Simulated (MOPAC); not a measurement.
A run for MOPAC: AM1 on C2H6 (SMILES CC), a point of a torsion scan.

```
AM1 1SCF PRECISE CHARGE=0 THREADS=1
C2H6

C     -0.75886160 1     0.08104310 1    -0.01270425 1
C      0.76264072 1    -0.04019689 1    -0.00131142 1
H     -1.19304805 1    -0.55386381 1    -0.78145667 1
H     -1.07086994 1     1.10762599 1    -0.18162299 1
H     -1.17257320 1    -0.24528726 1     0.93981331 1
H      1.21501519 1     0.68791846 1    -0.67049797 1
H      1.08052012 1    -1.03691712 1    -0.29336892 1
H      1.15168711 1     0.15988839 1     0.99545514 1
```

The log:

```
*******************************************************************************
 **                                                                           **
 **                              MOPAC v23.2.5                                **
 **                                                                           **
 *******************************************************************************
 ** MOPAC's Digital Object Identifier: https://doi.org/10.5281/zenodo.6511958 **
 **                                                                           **
 ** Please cite the open-source release paper for use of this MOPAC version:  **
 ** J. E. Moussa and J. J. P. Stewart (2026)                                  **
 ** MOPAC: An open-source semiempirical molecular orbital program             **
 ** J. Open Source Softw., 11(119), 8025, https://doi.org/10.21105/joss.08025 **
 *******************************************************************************

                              AM1 CALCULATION RESULTS

 *******************************************************************************
 *  AM1        - The AM1 Hamiltonian to be used
 *
 *
 *
 *                 CHARGE ON SYSTEM = 0
 *
 *
 *
 *  PRECISE    - TIGHTER CRITERIA TO BE USED
 *  1SCF       - DO 1 SCF AND THEN STOP
 *  THREADS=1  - MULTI-THREADING NOT USED
 *  T=         - A TIME OF 172800.0 SECONDS REQUESTED
 *  DUMP=N     - RESTART FILE WRITTEN EVERY 7200.0 SECONDS REQUESTED
 *******************************************************************************
AM1 1SCF PRECISE CHARGE=0 THREADS=1
 C2H6

   ATOM   CHEMICAL          X               Y               Z
  NUMBER   SYMBOL      (ANGSTROMS)     (ANGSTROMS)     (ANGSTROMS)

     1       C         -0.75886160  *   0.08104310  *  -0.01270425  *
     2       C          0.76264072  *  -0.04019689  *  -0.00131142  *
     3       H         -1.19304805  *  -0.55386381  *  -0.78145667  *
     4       H         -1.07086994  *   1.10762599  *  -0.18162299  *
     5       H         -1.17257320  *  -0.24528726  *   0.93981331  *
     6       H          1.21501519  *   0.68791846  *  -0.67049797  *
     7       H          1.08052012  *  -1.03691712  *  -0.29336892  *
     8       H          1.15168711  *   0.15988839  *   0.99545514  *



          CARTESIAN COORDINATES

    NO.       ATOM           X           Y           Z

     1         C         -0.7589      0.0810     -0.0127
     2         C          0.7626     -0.0402     -0.0013
     3         H         -1.1930     -0.5539     -0.7815
     4         H         -1.0709      1.1076     -0.1816
     5         H         -1.1726     -0.2453      0.9398
     6         H          1.2150      0.6879     -0.6705
     7         H          1.0805     -1.0369     -0.2934
     8         H          1.1517      0.1599      0.9955

  H: (AM1): M.J.S. DEWAR ET AL, J. AM. CHEM. SOC. 107 3902-3909 (1985)
  C: (AM1): M.J.S. DEWAR ET AL, J. AM. CHEM. SOC. 107 3902-3909 (1985)

           Empirical Formula: C2 H6  =     8 atoms



      MOLECULAR POINT GROUP   :   C2


      RHF CALCULATION, NO. OF DOUBLY OCCUPIED LEVELS = 7


 -------------------------------------------------------------------------------
 AM1 1SCF PRECISE CHARGE=0 THREADS=1
 C2H6



     1SCF WAS SPECIFIED, SO BFGS WAS NOT USED
     SCF FIELD WAS ACHIEVED


                              AM1 CALCULATION
                                                       MOPAC v23.2.5 Linux




          FINAL HEAT OF FORMATION =        -14.42892 KCAL/MOL =     -60.37061 KJ/MOL


          COSMO AREA              =         76.94 SQUARE ANGSTROMS
          COSMO VOLUME            =         58.35 CUBIC ANGSTROMS

          IONIZATION POTENTIAL    =         11.894670 EV
          HOMO LUMO ENERGIES (EV) =        -11.895  4.230
          NO. OF FILLED LEVELS    =          7
          MOLECULAR WEIGHT        =         30.0694         POINT GROUP:  C2

          MOLECULAR DIMENSIONS (Angstroms)

            Atom       Atom       Distance
            H     7    H     4     3.03974
            H     8    H     3     2.82404
            H     6    H     5     2.71306


          SCF CALCULATIONS        =          1





   ATOM   CHEMICAL          X               Y               Z
  NUMBER   SYMBOL      (ANGSTROMS)     (ANGSTROMS)     (ANGSTROMS)

     1       C         -0.75886160  *   0.08104310  *  -0.01270425  *
     2       C          0.76264072  *  -0.04019689  *  -0.00131142  *
     3       H         -1.19304805  *  -0.55386381  *  -0.78145667  *
     4       H         -1.07086994  *   1.10762599  *  -0.18162299  *
     5       H         -1.17257320  *  -0.24528726  *   0.93981331  *
     6       H          1.21501519  *   0.68791846  *  -0.67049797  *
     7       H          1.08052012  *  -1.03691712  *  -0.29336892  *
     8       H          1.15168711  *   0.15988839  *   0.99545514  *

                             CARTESIAN COORDINATES

   1    C       -0.758861600     0.081043100    -0.012704250
   2    C        0.762640720    -0.040196890    -0.001311420
   3    H       -1.193048050    -0.553863810    -0.781456670
   4    H       -1.070869940     1.107625990    -0.181622990
   5    H       -1.172573200    -0.245287260     0.939813310
   6    H        1.215015190     0.687918460    -0.670497970
   7    H        1.080520120    -1.036917120    -0.293368920
   8    H        1.151687110     0.159888390     0.995455140


           Empirical Formula: C2 H6  =     8 atoms



      MOLECULAR POINT GROUP   :   C2


                  EIGENVALUES
 -33.39899 -24.13366 -15.01382 -14.90845 -13.14079 -11.99891 -11.89467   4.22962
   4.28973   4.56782   5.10112   5.12544   5.17521   5.45532


              NET ATOMIC CHARGES AND DIPOLE CONTRIBUTIONS

  ATOM NO.   TYPE          CHARGE      No. of ELECS.   s-Pop       p-Pop
    1          C          -0.208867        4.2089     1.21330     2.99557
    2          C          -0.208870        4.2089     1.21330     2.99557
    3          H           0.069647        0.9304     0.93035
    4          H           0.071530        0.9285     0.92847
    5          H           0.067692        0.9323     0.93231
    6          H           0.069643        0.9304     0.93036
    7          H           0.071537        0.9285     0.92846
    8          H           0.067689        0.9323     0.93231
 DIPOLE           X         Y         Z       TOTAL
 POINT-CHG.     0.000     0.000    -0.006     0.006
 HYBRID        -0.000    -0.001     0.015     0.015
 SUM           -0.000    -0.001     0.009     0.009


          ATOMIC ORBITAL ELECTRON POPULATIONS

     Atom    s        px        py        pz
    1  C   1.21330   0.95873   1.01665   1.02019
    2  C   1.21330   0.95876   1.01665   1.02015
    3  H   0.93035
    4  H   0.92847
    5  H   0.93231
    6  H   0.93036
    7  H   0.92846
    8  H   0.93231

 **********************
 *                    *
 * JOB ENDED NORMALLY *
 *                    *
 **********************




 == MOPAC DONE ==
```

The run finished.

Cost: roughly 0.04 core-seconds.
